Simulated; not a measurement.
# PS₂ (doublet): one geometry, many settings at distance S1–P2 = 2.066 Å

Aim: run PS₂ (doublet) at one geometry under a spread of methods and options, and see what each costs and gives.

Computed with an electronic-structure code, Gaussian basis. Level: the settings change from run to run.

40 further runs of the same task are left out: 4 for a known fault of the program, 30 that didn't finish, 6 set aside as unsound or not needed.

**1. The geometry**

The geometry derives from a PBE0/def2-TZVP stationary point (not a proven minimum). One bond is set to the value named and the two fragments are kept rigid.

3 atoms, charge 0, spin multiplicity 2.

Atoms are counted from 1 here; the program's logs count them from 0.

Bond lengths: S1–P2 2.066 Å, P2–S3 1.911 Å. Angles: S1–P2–S3 132.6°.

**2. NEVPT2(5,4)/cc-pVDZ**

in.yaml reads:

```yaml
crystal:
  periodic: [false, false, false]
  atoms:
    - {symbol: S, position_ang: [0.000000, -0.291194, 1.844282]}
    - {symbol: P, position_ang: [0.000000, 0.538601, -0.047753]}
    - {symbol: S, position_ang: [0.000000, -0.229077, -1.798155]}
basis:
  gaussian: {orbitals: cc-pVDZ}
magnetization: {spin_polarized: false, initial_magnetization: 1}
correlation: {method: sc_nevpt2, electrons: valence, active_space: {window: {electrons: 5, orbitals: 4}, states: [{multiplicity: 2, weights: [1, 1, 1, 1]}]}}
```

Run with:

```bash
$ dft run in.yaml --threads 1 --pin off --events-out ev --progress --plain --max-ram 2393MiB
```

Standard output:

```text
Functional definition: HF
  name "HF"
  cite "Fock, Z. Phys. 61, 126 (1930) doi:10.1007/BF01340294"
  parent pbe
  exchange = exact_x
  correlation = 0
1030 factors; integrals over basis functions are off by at most 1.2e-7 eV
mean field evaluation 1: about -30904.5442 eV, gradient 2.0e1 eV
mean field evaluation 2: about -30904.5508 eV, gradient 2.0e1 eV
mean field evaluation 4: about -30906.0357 eV, gradient 2.1e0 eV
mean field evaluation 8: about -30906.0774 eV, gradient 2.3e-1 eV
mean field evaluation 16: about -30906.0811 eV, gradient 6.3e-2 eV
mean field evaluation 32: about -30904.0835 eV, gradient 1.1e-2 eV
mean field evaluation 64: about -30906.1417 eV, gradient 7.4e-4 eV
mean field evaluation 96: about -30906.0737 eV, gradient 1.0e0 eV
mean field evaluation 128: about -30905.2925 eV, gradient 3.3e-3 eV
mean field evaluation 160: about -30905.2921 eV, gradient 1.8e-1 eV
mean field evaluation 192: about -30906.0793 eV, gradient 1.1e-1 eV
mean field evaluation 224: about -30906.0800 eV, gradient 1.6e-1 eV
mean field evaluation 256: about -30906.0428 eV, gradient 2.2e0 eV
mean field -30906.14168447 eV, -1135.7797579692 hartree, gradient 2.0e-6 eV, S^2 0.750000; 14 other end points of the search recorded, 0 dependent functions left out
reference -30906.14168447 eV, -1135.7797579692 hartree; 24, 23 occupied and 30, 31 virtual orbitals, 1030 factors
state -30906.63216302 eV, -1135.7977827235 hartree
state -30905.34281828 eV, -1135.7504001780 hartree
state -30905.17812841 eV, -1135.7443479369 hartree
state -30904.83903463 eV, -1135.7318864703 hartree
state -30906.63216302 eV, -1135.7977827235 hartree; corrected -30916.34406215 eV, -1136.1546884335 hartree
state -30905.34281828 eV, -1135.7504001780 hartree; corrected -30914.80524089 eV, -1136.0981377952 hartree
state -30905.17812841 eV, -1135.7443479369 hartree; corrected -30914.76590241 eV, -1136.0966921327 hartree
state -30904.83903463 eV, -1135.7318864703 hartree; corrected -30914.34389574 eV, -1136.0811836736 hartree
Total energy: -30915.06477530 eV, -1136.1076755087 hartree
```

Run time: 16 s. Hardware: 1 thread of Arm Neoverse V1, shared host.

From the report: 12 determinants; active occupations (of the averaged states) 1.68, 1.64, 1.29, 0.39.

**3. HF/cc-pVDZ**

in.yaml, as its differences from that of step 2:

```diff
@@ -9,2 +9,4 @@
 magnetization: {spin_polarized: false, initial_magnetization: 1}
-correlation: {method: sc_nevpt2, electrons: valence, active_space: {window: {electrons: 5, orbitals: 4}, states: [{multiplicity: 2, weights: [1, 1, 1, 1]}]}}
+hamiltonian: {xc: hf}
+scf: {lower_state_search: full}
+output: {forces: true, orbitals: {seedname: orbitals}}
```

Same command.

Standard output:

```text
Functional definition: HF
  name "HF"
  cite "Fock, Z. Phys. 61, 126 (1930) doi:10.1007/BF01340294"
  parent pbe
  exchange = exact_x
  correlation = 0
578 factors; integrals over basis functions are off by at most 9.9e-4 eV
mean field evaluation 1: about -30904.5433 eV, gradient 2.0e1 eV
mean field evaluation 2: about -30904.5507 eV, gradient 2.0e1 eV
mean field evaluation 4: about -30906.0354 eV, gradient 2.1e0 eV
mean field evaluation 8: about -30906.0772 eV, gradient 2.3e-1 eV
mean field evaluation 16: about -30906.0797 eV, gradient 5.8e-2 eV
mean field evaluation 32: about -30905.8228 eV, gradient 1.7e0 eV
mean field evaluation 64: about -30906.0802 eV, gradient 6.2e-2 eV
mean field evaluation 96: about -30899.2787 eV, gradient 2.2e0 eV
mean field evaluation 128: about -30902.0076 eV, gradient 1.2e1 eV
mean field evaluation 160: about -30905.9879 eV, gradient 3.4e0 eV
mean field evaluation 192: about -30901.5786 eV, gradient 2.0e1 eV
mean field evaluation 224: about -30893.3600 eV, gradient 3.2e1 eV
mean field evaluation 256: about -30904.8621 eV, gradient 3.3e0 eV
mean field -30906.14154163 eV, -1135.7797527197 hartree, gradient 1.7e-5 eV, S^2 0.750000; 9 other end points of the search recorded, 0 dependent functions left out
the calculation of the forces begins
reference -30906.14154163 eV, -1135.7797527197 hartree; 24, 23 occupied and 30, 31 virtual orbitals, 578 factors
Total energy: -30906.14154163 eV, -1135.7797527197 hartree
Atom 0 at     0.000000    -0.291194     1.844282 Å, force    -0.000000    -0.264745    -1.145078 eV/Å
Atom 1 at     0.000000     0.538601    -0.047753 Å, force     0.000000     0.834622     0.554240 eV/Å
Atom 2 at     0.000000    -0.229077    -1.798155 Å, force    -0.000000    -0.569877     0.590838 eV/Å
Dipole moment:     0.000000     0.051174     0.145171 e Å
```

Run time: 3.5 s. Hardware: 1 thread of Arm Neoverse V1, shared host.

**4. MRCISD+Q(3,2)/STO-3G**

in.yaml reads:

```yaml
crystal:
  periodic: [false, false, false]
  atoms:
    - {symbol: S, position_ang: [0.000000, -0.291194, 1.844282]}
    - {symbol: P, position_ang: [0.000000, 0.538601, -0.047753]}
    - {symbol: S, position_ang: [0.000000, -0.229077, -1.798155]}
basis:
  gaussian: {orbitals: STO-3G}
magnetization: {spin_polarized: false, initial_magnetization: 1}
correlation: {method: fic_mrcisd_q, electrons: all, active_space: {window: {electrons: 3, orbitals: 2}, states: [{multiplicity: 2, weights: [1, 1]}], root: 0}}
```

Launched as before.

Standard output:

```text
Functional definition: HF
  name "HF"
  cite "Fock, Z. Phys. 61, 126 (1930) doi:10.1007/BF01340294"
  parent pbe
  exchange = exact_x
  correlation = 0
463 factors; integrals over basis functions are off by at most 2.6e-8 eV
mean field evaluation 1: about -30558.7732 eV, gradient 2.9e1 eV
mean field evaluation 2: about -30558.7971 eV, gradient 2.9e1 eV
mean field evaluation 4: about -30562.6470 eV, gradient 6.0e0 eV
mean field evaluation 8: about -30562.9164 eV, gradient 1.4e0 eV
mean field evaluation 16: about -30563.5202 eV, gradient 9.1e-6 eV
mean field evaluation 32: about -30558.2822 eV, gradient 1.9e1 eV
mean field evaluation 64: about -30562.6102 eV, gradient 5.0e0 eV
mean field evaluation 96: about -30562.9177 eV, gradient 3.3e-1 eV
mean field evaluation 128: about -30562.9681 eV, gradient 1.6e0 eV
mean field evaluation 160: about -30562.9927 eV, gradient 3.0e-6 eV
mean field -30563.52018112 eV, -1123.1886499582 hartree, gradient 9.1e-6 eV, S^2 0.750000; 16 other end points of the search recorded, 0 dependent functions left out
reference -30563.52018112 eV, -1123.1886499582 hartree; 24, 23 occupied and 3, 4 virtual orbitals, 463 factors
state -30563.50362506 eV, -1123.1880415342 hartree
state -30562.90079818 eV, -1123.1658880548 hartree
contracted CI cycle   1: correlation 0.00000000 eV, 0.0000000000 hartree, residual 1.08e1 eV
contracted CI cycle   2: correlation -2.86079051 eV, -0.1051321120 hartree, residual 2.36e0 eV
contracted CI cycle   3: correlation -3.09239329 eV, -0.1136433574 hartree, residual 1.16e0 eV
contracted CI cycle   4: correlation -3.15494849 eV, -0.1159422185 hartree, residual 6.29e-1 eV
contracted CI cycle   5: correlation -3.17320983 eV, -0.1166133104 hartree, residual 3.79e-1 eV
contracted CI cycle   6: correlation -3.17989907 eV, -0.1168591353 hartree, residual 2.17e-1 eV
contracted CI cycle   7: correlation -3.18188949 eV, -0.1169322820 hartree, residual 1.18e-1 eV
contracted CI cycle   8: correlation -3.18235012 eV, -0.1169492099 hartree, residual 5.00e-2 eV
contracted CI cycle   9: correlation -3.18241857 eV, -0.1169517255 hartree, residual 1.98e-2 eV
contracted CI cycle  10: correlation -3.18243205 eV, -0.1169522206 hartree, residual 9.10e-3 eV
contracted CI cycle  11: correlation -3.18243496 eV, -0.1169523276 hartree, residual 4.70e-3 eV
contracted CI cycle  12: correlation -3.18243548 eV, -0.1169523467 hartree, residual 1.81e-3 eV
state -30563.50362506 eV, -1123.1880415342 hartree; corrected -30567.26857662 eV, -1123.3264009519 hartree
contracted CI cycle   1: correlation 0.00000000 eV, 0.0000000000 hartree, residual 1.06e1 eV
contracted CI cycle   2: correlation -2.79751207 eV, -0.1028066723 hartree, residual 2.41e0 eV
contracted CI cycle   3: correlation -3.02035630 eV, -0.1109960468 hartree, residual 1.13e0 eV
contracted CI cycle   4: correlation -3.07594874 eV, -0.1130390311 hartree, residual 5.52e-1 eV
contracted CI cycle   5: correlation -3.08716213 eV, -0.1134511156 hartree, residual 2.69e-1 eV
contracted CI cycle   6: correlation -3.09006281 eV, -0.1135577137 hartree, residual 1.46e-1 eV
contracted CI cycle   7: correlation -3.09089622 eV, -0.1135883411 hartree, residual 7.33e-2 eV
contracted CI cycle   8: correlation -3.09105636 eV, -0.1135942259 hartree, residual 2.74e-2 eV
contracted CI cycle   9: correlation -3.09107381 eV, -0.1135948673 hartree, residual 1.01e-2 eV
contracted CI cycle  10: correlation -3.09107615 eV, -0.1135949534 hartree, residual 3.68e-3 eV
contracted CI cycle  11: correlation -3.09107661 eV, -0.1135949701 hartree, residual 1.89e-3 eV
state -30562.90079818 eV, -1123.1658880548 hartree; corrected -30566.47543136 eV, -1123.2972534014 hartree
state -30562.93282964 eV, -1123.1670651894 hartree
state -30561.92740017 eV, -1123.1301163378 hartree
contracted CI cycle   1: correlation 0.00000000 eV, 0.0000000000 hartree, residual 1.12e1 eV
contracted CI cycle   2: correlation -3.15044638 eV, -0.1157767689 hartree, residual 2.39e0 eV
contracted CI cycle   3: correlation -3.41599568 eV, -0.1255355259 hartree, residual 1.29e0 eV
contracted CI cycle   4: correlation -3.49943274 eV, -0.1286017812 hartree, residual 7.20e-1 eV
contracted CI cycle   5: correlation -3.52146325 eV, -0.1294113874 hartree, residual 3.72e-1 eV
contracted CI cycle   6: correlation -3.52778290 eV, -0.1296436303 hartree, residual 2.27e-1 eV
contracted CI cycle   7: correlation -3.53076175 eV, -0.1297531010 hartree, residual 1.55e-1 eV
contracted CI cycle   8: correlation -3.53172224 eV, -0.1297883984 hartree, residual 8.36e-2 eV
contracted CI cycle   9: correlation -3.53189080 eV, -0.1297945931 hartree, residual 3.06e-2 eV
contracted CI cycle  10: correlation -3.53191639 eV, -0.1297955333 hartree, residual 1.13e-2 eV
contracted CI cycle  11: correlation -3.53192013 eV, -0.1297956709 hartree, residual 5.13e-3 eV
contracted CI cycle  12: correlation -3.53192069 eV, -0.1297956914 hartree, residual 1.99e-3 eV
contracted CI cycle  13: correlation -3.53192078 eV, -0.1297956947 hartree, residual 6.86e-4 eV
state -30562.93282964 eV, -1123.1670651894 hartree; corrected -30567.20662988 eV, -1123.3241244513 hartree
contracted CI cycle   1: correlation 0.00000000 eV, 0.0000000000 hartree, residual 1.10e1 eV
contracted CI cycle   2: correlation -3.27682421 eV, -0.1204210687 hartree, residual 2.55e0 eV
contracted CI cycle   3: correlation -3.62902928 eV, -0.1333643660 hartree, residual 1.54e0 eV
contracted CI cycle   4: correlation -3.75485514 eV, -0.1379883811 hartree, residual 8.36e-1 eV
contracted CI cycle   5: correlation -3.78267273 eV, -0.1390106590 hartree, residual 4.61e-1 eV
contracted CI cycle   6: correlation -3.79259491 eV, -0.1393752922 hartree, residual 2.82e-1 eV
contracted CI cycle   7: correlation -3.79590594 eV, -0.1394969702 hartree, residual 1.42e-1 eV
contracted CI cycle   8: correlation -3.79648077 eV, -0.1395180951 hartree, residual 5.39e-2 eV
contracted CI cycle   9: correlation -3.79655878 eV, -0.1395209618 hartree, residual 1.87e-2 eV
contracted CI cycle  10: correlation -3.79656912 eV, -0.1395213416 hartree, residual 7.70e-3 eV
contracted CI cycle  11: correlation -3.79657058 eV, -0.1395213954 hartree, residual 3.30e-3 eV
contracted CI cycle  12: correlation -3.79657082 eV, -0.1395214042 hartree, residual 1.21e-3 eV
state -30561.92740017 eV, -1123.1301163378 hartree; corrected -30566.93965088 eV, -1123.3143131541 hartree
state -30562.93282964 eV, -1123.1670651894 hartree; corrected -30567.20662988 eV, -1123.3241244513 hartree
state -30561.92740017 eV, -1123.1301163378 hartree; corrected -30566.93965088 eV, -1123.3143131541 hartree
the orbitals are reached from a further start. From the first start the search ends at -30563.20199447 eV, -1123.1769568143 hartree
WARN: the results are in doubt because another end's mean lies 0.772 eV lower, and its corrected mean 0.201 eV higher
Total energy: -30567.20662988 eV, -1123.3241244513 hartree
In doubt: another end's mean lies 0.772 eV lower, and its corrected mean 0.201 eV higher
```

It took 3.3 s on 1 thread of Arm Neoverse V1, shared host.

From the report: 1 determinant; active occupations (of the averaged states) 1.50, 1.50. Mind the lines of doubt at the end of the log.

**5. CCSD on UHF/6-31++G****

in.yaml reads:

```yaml
crystal:
  periodic: [false, false, false]
  atoms:
    - {symbol: S, position_ang: [0.000000, -0.291194, 1.844282]}
    - {symbol: P, position_ang: [0.000000, 0.538601, -0.047753]}
    - {symbol: S, position_ang: [0.000000, -0.229077, -1.798155]}
basis:
  gaussian: {orbitals: "6-31++G**", fitting: {mean_field: def2-universal-jkfit}}
magnetization: {spin_polarized: true, initial_magnetization: 1}
correlation: {method: ccsd, electrons: outside_noble_gas, diis_vectors: 12}
```

Launched as before.

Standard output:

```text
Functional definition: HF
  name "HF"
  cite "Fock, Z. Phys. 61, 126 (1930) doi:10.1007/BF01340294"
  parent pbe
  exchange = exact_x
  correlation = 0
384 factors; integrals over basis functions are off by at most 9.1e-2 eV
mean field evaluation 1: about -30902.8951 eV, gradient 1.4e1 eV
mean field evaluation 2: about -30903.6549 eV, gradient 1.1e1 eV
mean field evaluation 4: about -30904.5166 eV, gradient 8.6e-1 eV
mean field evaluation 8: about -30904.5411 eV, gradient 2.0e-1 eV
mean field evaluation 16: about -30904.6136 eV, gradient 1.0e-2 eV
mean field evaluation 32: about -30904.5187 eV, gradient 3.6e-1 eV
mean field evaluation 64: about -30903.9038 eV, gradient 5.6e0 eV
mean field evaluation 96: about -30903.8921 eV, gradient 2.7e0 eV
mean field evaluation 128: about -30903.6941 eV, gradient 2.8e-1 eV
mean field evaluation 160: about -30899.7323 eV, gradient 1.2e1 eV
mean field evaluation 192: about -30903.3962 eV, gradient 7.2e-3 eV
mean field evaluation 224: about -30902.8177 eV, gradient 3.4e-2 eV
mean field evaluation 256: about -30901.7419 eV, gradient 1.3e0 eV
mean field evaluation 288: about -30900.9419 eV, gradient 3.2e0 eV
mean field evaluation 320: about -30904.4896 eV, gradient 9.9e-1 eV
mean field evaluation 352: about -30902.7687 eV, gradient 9.2e-1 eV
mean field evaluation 384: about -30903.1665 eV, gradient 2.3e-2 eV
mean field -30904.61358835 eV, -1135.7236014724 hartree, gradient 1.4e-6 eV, S^2 0.919859; 16 other end points of the search recorded, 0 dependent functions left out
determinant -30904.61358835 eV, -1135.7236014724 hartree, with singles and doubles -30914.81678343 eV, -1136.0985619755 hartree
determinant -30904.49701198 eV, -1135.7193173697 hartree, with singles and doubles -30914.78994762 eV, -1136.0975757779 hartree
determinant -30904.11808506 eV, -1135.7053920624 hartree, with singles and doubles -30913.83401188 eV, -1136.0624457875 hartree
determinant -30903.39623094 eV, -1135.6788644126 hartree, with singles and doubles -30912.89472717 eV, -1136.0279277108 hartree
determinant -30903.16658164 eV, -1135.6704249566 hartree, with singles and doubles -30912.50620328 eV, -1136.0136497211 hartree
determinant -30902.81824705 eV, -1135.6576238966 hartree, with singles and doubles -30912.27700175 eV, -1136.0052267203 hartree
determinant -30901.56999909 eV, -1135.6117516302 hartree, with singles and doubles -30911.76967640 eV, -1135.9865828578 hartree
determinant -30904.61358835 eV, -1135.7236014724 hartree, with singles and doubles -30914.87116314 eV, -1136.1005603932 hartree
determinant -30904.49701198 eV, -1135.7193173697 hartree, with singles and doubles -30914.83751649 eV, -1136.0993239015 hartree
15 core orbitals not correlated: weight in the atoms' cores, before any rotation towards them, 1.000 or more for the frozen orbitals, at most 0.000 for the correlated occupied ones
reference -30904.61358835 eV, -1135.7236014724 hartree; 9, 8 occupied and 45, 46 virtual orbitals, 384 factors
second order -9.14468664 eV of doubles, -0.00000000 eV of singles
cycle   1  -10.25757490 eV  change   -1.0e-7 eV  update   3.4e-6
WARN: the results are in doubt because among natural orbitals full CI differs from the method by -0.088 eV
Total energy: -30914.87116325 eV, -1136.1005603970 hartree
In doubt: among natural orbitals full CI differs from the method by -0.088 eV
```

It took 37 s on 1 thread of Arm Neoverse V1, shared host.

From the report: ⟨S²⟩ of the determinant 0.920 (pure doublet: 0.75); correlation -10.2576 eV; T1 0.065; largest double amplitude 0.07. The program marks this result as in doubt; its last lines say why.

**6. CASSCF(3,10)/cc-pVDZ**

in.yaml reads:

```yaml
crystal:
  periodic: [false, false, false]
  atoms:
    - {symbol: S, position_ang: [0.000000, -0.291194, 1.844282]}
    - {symbol: P, position_ang: [0.000000, 0.538601, -0.047753]}
    - {symbol: S, position_ang: [0.000000, -0.229077, -1.798155]}
basis:
  gaussian: {orbitals: cc-pVDZ}
magnetization: {spin_polarized: false, initial_magnetization: 1}
correlation: {active_space: {window: {electrons: 3, orbitals: 10}}}
accuracy: high
output: {forces: true}
```

Launched as before.

Standard output:

```text
Functional definition: HF
  name "HF"
  cite "Fock, Z. Phys. 61, 126 (1930) doi:10.1007/BF01340294"
  parent pbe
  exchange = exact_x
  correlation = 0
1113 factors; integrals over basis functions are off by at most 3.1e-9 eV
mean field evaluation 1: about -30904.5424 eV, gradient 2.0e1 eV
mean field evaluation 2: about -30904.5509 eV, gradient 2.0e1 eV
mean field evaluation 4: about -30906.0355 eV, gradient 2.1e0 eV
mean field evaluation 8: about -30906.0773 eV, gradient 2.3e-1 eV
mean field evaluation 16: about -30906.0798 eV, gradient 5.8e-2 eV
mean field evaluation 32: about -30902.2311 eV, gradient 1.7e1 eV
mean field evaluation 64: about -30905.5874 eV, gradient 4.1e0 eV
mean field evaluation 96: about -30904.0811 eV, gradient 7.5e-8 eV
mean field evaluation 128: about -30897.6938 eV, gradient 7.5e0 eV
mean field evaluation 160: about -30905.2925 eV, gradient 3.6e-8 eV
mean field evaluation 192: about -30906.0609 eV, gradient 3.7e-1 eV
mean field evaluation 224: about -30906.0886 eV, gradient 2.0e-1 eV
mean field evaluation 256: about -30906.0886 eV, gradient 2.0e-1 eV
mean field -30906.14168453 eV, -1135.7797579714 hartree, gradient 9.3e-8 eV, S^2 0.750000; 14 other end points of the search recorded, 0 dependent functions left out
reference -30906.14168453 eV, -1135.7797579714 hartree; 24, 23 occupied and 30, 31 virtual orbitals, 1113 factors
state -30907.08749446 eV, -1135.8145158452 hartree
the orbitals are reached from a further start. From the first start the search ends at -30906.86062099 eV, -1135.8061783988 hartree
the calculation of the forces begins
Total energy: -30907.08749446 eV, -1135.8145158452 hartree
Atom 0 at     0.000000    -0.291194     1.844282 Å, force     0.000000     0.189517    -1.662997 eV/Å
Atom 1 at     0.000000     0.538601    -0.047753 Å, force    -0.000000     0.113384     1.023179 eV/Å
Atom 2 at     0.000000    -0.229077    -1.798155 Å, force     0.000000    -0.302901     0.639818 eV/Å
Dipole moment:     0.000000     0.126890     0.077513 e Å
```

It took 58 s on 1 thread of Arm Neoverse V1, shared host.

From the report: 450 determinants; active occupations 1.95, 1.00, 0.02, 0.02, 0.01, 0.00, 0.00, 0.00, 0.00, 0.00.

**7. All runs side by side**

 † marks a result that the program doubts.

```csv
level,correlated,functions,energy (eV),time
"NEVPT2(5,4)/cc-pVDZ (mean of several states)",valence,54,-30915.0648,16 s
HF/cc-pVDZ,,54,-30906.1415,3.5 s
"MRCISD+Q(3,2)/STO-3G (lowest root of an average) †",all,27,-30567.2066,3.3 s
CCSD on UHF/6-31++G** †,outside noble gas,69,-30914.8712,37 s
"CASSCF(3,10)/cc-pVDZ",,54,-30907.0875,58 s
```

**8. Outcome**

| quantity | value |
| --- | --- |
| runs | 5 |
| quickest | MRCISD+Q(3,2)/STO-3G (lowest root of an average) †, 3.3 s |
| slowest | CASSCF(3,10)/cc-pVDZ, 58 s |

What this shows: Total energies in different bases, with other cores or another treatment of relativity can't be set against each other. CASSCF(3,10)/cc-pVDZ took 17 times as long as MRCISD+Q(3,2)/STO-3G (lowest root of an average) †; the jobs differ in more than the method.
